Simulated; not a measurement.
According to DFT-PBE with PAW potentials, LaAlO₃ in the cubic perovskite structure (Pm-3m) relaxes to a = 3.812 Å. La has 12 nearest neighbours from 2.70 Å (cuboctahedral); Al has 6 nearest neighbours from 1.91 Å (octahedral). Against the elements it lies at -3.25 eV/atom, with no fitted shifts.

It is gapped at this level: 3.50 eV (indirect). The valence maximum lies at R and the conduction minimum at Γ.

The bulk modulus is 192 GPa.

Measured, for comparison: a (Å) 3.810 [high temperature; as given in Fedwa El-Mellouhi, Edward N. Brothers, Melissa J. Lucero et al., Physical Review B (2013), arXiv:1211.6371] against 3.812. The calculation is for a static lattice.

This is a known high-temperature phase of the composition, computed here at zero pressure and temperature. The PBE relaxation kept the symmetry of its start; its stability against distortions is not shown here. The references are the lowest solids computed at this level, not always the standard phases (solids in place of the gases). Spin–orbit coupling is left out wherever it is not named.

Potentials: the later of the program's two PAW sets.
